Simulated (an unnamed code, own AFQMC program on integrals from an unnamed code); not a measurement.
# AlHO (singlet): quantum Monte Carlo beside coupled cluster at distance Al1–O2 = 1.594 Å, cc-pVDZ, part 2 of 2

unnamed code, Gaussian basis, and an in-house AFQMC program on its integrals; all values are calculated; cc-pVDZ, frozen cores.

## (9) CCSDT(Q) on RHF

The input, in.yaml:

```yaml
crystal:
  periodic: [false, false, false]
  atoms:
    - {symbol: Al, position_ang: [0.000000, 0.000000, 0.008471]}
    - {symbol: O, position_ang: [0.000000, 0.000000, -1.585277]}
    - {symbol: H, position_ang: [0.000000, 0.000000, 1.576806]}
basis:
  gaussian: {orbitals: cc-pVDZ}
magnetization: {spin_polarized: false}
correlation: {method: ccsdt_q, electrons: outside_noble_gas}
```

Command:

```sh
dft run in.yaml --threads 1 --pin off --events-out ev --progress --plain --max-ram 1382MiB
```

Output (excerpt; [...] marks lines left out):

```text
Functional definition: HF
  name "HF"
  cite "Fock, Z. Phys. 61, 126 (1930) doi:10.1007/BF01340294"
  parent pbe
[...]
634 factors; integrals over basis functions are off by at most 1.4e-7 eV
[...]
mean field -8634.58731066 eV, -317.3152309331 hartree, gradient 1.7e-6 eV, S^2 0.000000; 0 other end points of the search recorded, 0 dependent functions left out
6 core orbitals not correlated: weight in the atoms' cores, before any rotation towards them, 1.000 or more for the frozen orbitals, at most 0.000 for the correlated occupied ones
reference -8634.58731066 eV, -317.3152309331 hartree; 5, 5 occupied and 26, 26 virtual orbitals, 634 factors
second order -7.28287345 eV of doubles, -0.00000000 eV of singles
cycle   1  -6.81188541 eV  change    4.7e-1 eV  update   1.8e-1
[...]
cycle  17  -7.66795749 eV  change    2.2e-7 eV  update   3.9e-7
perturbative correction -0.05395444 eV, -0.0019827891 hartree
Total energy: -8642.30922258 eV, -317.5990059624 hartree
```

Run time: 1.5 s. Hardware: 1 thread of Intel Xeon 6975P-C (Granite Rapids), shared host.

From the report: correlation -7.7219 eV; T1 0.037; largest double amplitude 0.07.

## (10) Phaseless AFQMC, CISD trial on RHF

It reads the integrals that the CCSD(T) run on this determinant wrote.

Command:

```sh
afqmc ham --method phaseless --trial cisd --walkers 100 --populations 1 --least-time 40 --time-step 0.005 --steps-per-block 50 --equilibration-blocks 28 --max-blocks 300 --target-error 0.00038 --factor-cut 1e-05 --seed 4070 --release-times 0.24,0.51,0.99,1.62,2.4 --release-step 0.03 --release-every 4 --taylor-order 6
```

Output:

```text
orbitals 31  electrons 5 5  factors 220 of 351
reference energy -317.31522506 Eh
CCSD correlation -0.26959280 Eh in 14 cycles, weight of the determinant in the CISD state 0.8764
energy of the start -317.584818 Eh
 block  time / (1/Eh)  mean weight  energy / Eh
     1     0.250  1.0018  -317.582204
     2     0.500  0.9965  -317.586993
     3     0.750  0.9993  -317.584447
     4     1.000  1.0006  -317.589044
     5     1.250  1.0010  -317.597587
     6     1.500  0.9997  -317.594712
     7     1.750  1.0010  -317.593431
     8     2.000  0.9998  -317.594263
     9     2.250  0.9986  -317.593085
    10     2.500  1.0021  -317.587957
    17     4.250  0.9986  -317.608549
    25     6.250  0.9986  -317.598028
    33     8.250  0.9999  -317.595026
    41    10.250  0.9976  -317.604702
    49    12.250  1.0006  -317.592209
    57    14.250  1.0013  -317.587502
    65    16.250  0.9994  -317.600205
    73    18.250  0.9994  -317.610073
    81    20.250  1.0008  -317.589785
    89    22.250  0.9993  -317.594518
    97    24.250  1.0004  -317.590040
   105    26.250  1.0013  -317.594912
   113    28.250  0.9999  -317.598697
   121    30.250  0.9996  -317.595636
   129    32.250  0.9992  -317.587674
   137    34.250  1.0006  -317.596476
   145    36.250  0.9987  -317.586740
   153    38.250  1.0009  -317.593737
   161    40.250  1.0007  -317.596139
   169    42.250  1.0000  -317.595906
   177    44.250  1.0028  -317.617714
   185    46.250  0.9995  -317.595289
   193    48.250  1.0019  -317.592312
   201    50.250  1.0012  -317.600322
   209    52.250  0.9992  -317.600716
   217    54.250  0.9986  -317.602089
   225    56.250  1.0004  -317.599909
   233    58.250  1.0009  -317.582929
   241    60.250  0.9984  -317.588675
   249    62.250  0.9995  -317.597902
   257    64.250  1.0011  -317.586767
   265    66.250  0.9977  -317.600132
   273    68.250  0.9993  -317.599380
   281    70.250  1.0005  -317.593420
   289    72.250  1.0000  -317.593526
   297    74.250  1.0003  -317.593584
   305    76.250  0.9983  -317.593022
   313    78.250  0.9998  -317.588501
   321    80.250  1.0001  -317.596408
blocks merged  error / Eh  count
     1  0.000490  300
     2  0.000569  150
     4  0.000686  75
     8  0.000722  37
    16  0.000755  18
    32  0.000455  9
released: time / (1/Eh)  energy / Eh  error  mean overlap
  0.24  -317.597269  0.000805  0.9951
  0.51  -317.597947  0.000765  0.9910
  0.99  -317.599023  0.000752  0.9959
  1.62  -317.599191  0.001077  0.9854
  2.40  -317.598996  0.001151  0.9809
energy -317.596578 +/- 0.000755 Eh
```

Hardware: 1 thread of Intel Xeon 6975P-C (Granite Rapids), shared host.

Energy -8642.2431 ± 0.0206 eV. Caveats: constraint bias not in the error; error above the target.

## (11) Phaseless AFQMC, single-determinant trial on RHF

It reads the integrals that the CCSD(T) run on this determinant wrote.

Command:

```sh
afqmc ham --method phaseless --trial hf --walkers 200 --populations 1 --least-time 40 --time-step 0.005 --steps-per-block 20 --equilibration-blocks 112 --max-blocks 600 --target-error 0.00114 --factor-cut 1e-05 --seed 1794 --taylor-order 6
```

Output:

```text
orbitals 31  electrons 5 5  factors 220 of 351
reference energy -317.31522506 Eh
CCSD correlation -0.26959280 Eh in 14 cycles, weight of the determinant in the CISD state 0.8764
energy of the start -317.315225 Eh
 block  time / (1/Eh)  mean weight  energy / Eh
     1     0.100  1.0007  -317.390126
     2     0.200  1.0022  -317.446795
     3     0.300  1.0019  -317.477677
     4     0.400  1.0018  -317.478511
     5     0.500  1.0018  -317.516331
     6     0.600  1.0033  -317.524815
     7     0.700  1.0013  -317.532010
     8     0.800  1.0005  -317.576526
     9     0.900  1.0029  -317.572077
    10     1.000  1.0000  -317.565826
    18     1.800  0.9997  -317.583467
    35     3.500  1.0006  -317.576681
    52     5.200  0.9997  -317.582115
    69     6.900  1.0001  -317.600681
    86     8.600  0.9999  -317.571616
   103    10.300  1.0006  -317.598156
   120    12.000  0.9981  -317.656519
   137    13.700  0.9998  -317.641814
   154    15.400  0.9970  -317.564277
   171    17.100  1.0000  -317.550462
   188    18.800  1.0013  -317.688084
   205    20.500  0.9989  -317.594498
   222    22.200  1.0012  -317.554391
   239    23.900  0.9996  -317.572554
   256    25.600  1.0004  -317.661845
   273    27.300  0.9987  -317.628846
   290    29.000  1.0007  -317.543896
   307    30.700  0.9982  -317.594555
   324    32.400  1.0012  -317.593593
   341    34.100  1.0013  -317.551767
   358    35.800  1.0003  -317.604106
   375    37.500  1.0005  -317.600344
   392    39.200  0.9997  -317.663244
   409    40.900  0.9985  -317.616809
   426    42.600  1.0011  -317.614994
   443    44.300  1.0009  -317.701056
   460    46.000  1.0014  -317.585443
   477    47.700  1.0005  -317.587388
   494    49.400  1.0029  -317.633549
   511    51.100  0.9994  -317.627002
   528    52.800  0.9989  -317.599075
   545    54.500  0.9971  -317.644654
   562    56.200  0.9996  -317.621885
   579    57.900  1.0016  -317.652108
   596    59.600  0.9995  -317.577831
   613    61.300  1.0025  -317.574274
   630    63.000  1.0008  -317.595697
   647    64.700  1.0024  -317.742436
   664    66.400  0.9983  -317.606115
   681    68.100  1.0011  -317.589038
   698    69.800  0.9995  -317.690519
blocks merged  error / Eh  count
     1  0.001385  600
     2  0.001829  300
     4  0.002378  150
     8  0.002896  75
    16  0.003323  37
    32  0.003941  18
    64  0.004430  9
energy -317.606111 +/- 0.003941 Eh
```

Energy -8642.5026 ± 0.1073 eV. The run doesn't count as converged. Caveats: constraint bias not in the error; error above the target.

## (12) Phaseless AFQMC, single-determinant trial on RHF (settings varied)

It reads the integrals that the CCSD(T) run on this determinant wrote.

Command:

```sh
afqmc ham --method phaseless --trial hf --walkers 80 --populations 1 --least-time 40 --time-step 0.005 --steps-per-block 10 --equilibration-blocks 0 --max-blocks 30 --target-error 0.00076 --factor-cut 1e-05 --seed 7195 --taylor-order 8
```

Output:

```text
orbitals 31  electrons 5 5  factors 220 of 351
reference energy -317.31522506 Eh
CCSD correlation -0.26959280 Eh in 14 cycles, weight of the determinant in the CISD state 0.8764
energy of the start -317.315225 Eh
 block  time / (1/Eh)  mean weight  energy / Eh
     1     0.050  1.0002  -317.359561
     2     0.100  0.9991  -317.393172
     3     0.150  0.9992  -317.428477
     4     0.200  1.0009  -317.461878
     5     0.250  1.0052  -317.502066
     6     0.300  1.0055  -317.520725
     7     0.350  1.0023  -317.538827
     8     0.400  1.0027  -317.549509
     9     0.450  1.0031  -317.538159
    10     0.500  1.0013  -317.542670
    11     0.550  1.0025  -317.543000
    12     0.600  1.0007  -317.533459
    13     0.650  0.9988  -317.539925
    14     0.700  1.0005  -317.542469
    15     0.750  1.0017  -317.565053
    16     0.800  1.0009  -317.579463
    17     0.850  1.0009  -317.545346
    18     0.900  0.9985  -317.545688
    19     0.950  1.0001  -317.572770
    20     1.000  0.9986  -317.567208
    21     1.050  1.0034  -317.616354
    22     1.100  1.0010  -317.621438
    23     1.150  1.0015  -317.587299
    24     1.200  1.0010  -317.572827
    25     1.250  1.0021  -317.546744
    26     1.300  1.0017  -317.545340
    27     1.350  1.0005  -317.570720
    28     1.400  1.0022  -317.561128
    29     1.450  0.9977  -317.561461
    30     1.500  1.0010  -317.581963
blocks merged  error / Eh  count
     1  0.010609  30
     2  0.015120  15
energy -317.537839 +/- 0.010609 Eh
```

Hardware: 1 thread of Intel Xeon 6975P-C (Granite Rapids), shared host.

Energy -8640.6448 ± 0.2887 eV. The run doesn't count as converged. Caveats: constraint bias not in the error; error not settled; halves of the run differ; error above the target.

## (13) UHF

in.yaml: that of step 9 with these lines changed.

```diff
@@ -8,3 +8,4 @@
   gaussian: {orbitals: cc-pVDZ}
-magnetization: {spin_polarized: false}
-correlation: {method: ccsdt_q, electrons: outside_noble_gas}
+magnetization: {spin_polarized: true, initial_magnetization: 0}
+hamiltonian: {xc: hf}
+output: {orbitals: {seedname: orbitals}}
```

Command:

```sh
dft run in.yaml --threads 1 --pin off --events-out ev --progress --plain --max-ram 1382MiB
```

Output:

```text
Functional definition: HF
  name "HF"
  cite "Fock, Z. Phys. 61, 126 (1930) doi:10.1007/BF01340294"
  parent pbe
  exchange = exact_x
  correlation = 0
351 factors; integrals over basis functions are off by at most 1.1e-3 eV
mean field evaluation 1: about -8628.1116 eV, gradient 3.7e1 eV
mean field evaluation 2: about -8628.1146 eV, gradient 3.7e1 eV
mean field evaluation 4: about -8634.5128 eV, gradient 2.8e0 eV
mean field evaluation 8: about -8634.5872 eV, gradient 9.2e-4 eV
mean field evaluation 16: about -8634.2920 eV, gradient 2.0e0 eV
mean field evaluation 32: about -8630.8924 eV, gradient 1.4e1 eV
mean field -8634.58715089 eV, -317.3152250619 hartree, gradient 9.7e-6 eV, S^2 0.000000; 0 other end points of the search recorded, 0 dependent functions left out
reference -8634.58715089 eV, -317.3152250619 hartree; 11, 11 occupied and 26, 26 virtual orbitals, 351 factors
Total energy: -8634.58715089 eV, -317.3152250619 hartree
```

Wall time 0.24 s (1 thread of Intel Xeon 6975P-C (Granite Rapids), shared host).

From the report: ⟨S²⟩ of the determinant 0.000 (pure singlet: 0.00).

## (14) AFQMC on the ladder

On the RHF determinant, counted from CCSDT(Q) (a yardstick, not exact):

| level | energy (eV) | from CCSDT(Q) (kcal/mol) | statistical error (kcal/mol) |
| --- | --- | --- | --- |
| HF | -8634.5872 | +178.08 |  |
| MP2 | -8641.8700 | +10.13 |  |
| CCSD | -8641.9231 | +8.90 |  |
| CCSD(T) | -8642.2309 | +1.81 |  |
| CCSDT(Q) | -8642.3092 | 0.00 |  |
| Phaseless AFQMC, CISD trial, step 0.005, 100 walkers | -8642.2431 | +1.52 | 0.47 |

The functionals' totals stand on their own zeros and serve differences with other points: PBE -8653.469 eV; r2SCAN -8657.503 eV; PBE0 -8653.785 eV; B3LYP -8659.854 eV; wB97M-V -8658.211 eV; B2PLYP -8654.473 eV.

## (15) Summary of results

The summary covers parts 1 to 2.

| quantity | value |
| --- | --- |
| CCSD(T) on RHF from CCSDT(Q) | +1.81 kcal/mol |
| Phaseless AFQMC, CISD trial on RHF from CCSDT(Q) | +1.52 ± 0.47 kcal/mol |

What this shows: On RHF the phaseless walk with the CISD trial lies +1.52 kcal/mol from CCSDT(Q), 3 times its error bar. Error bars are statistical and leave out the constraint, the time step and what remains of the start.
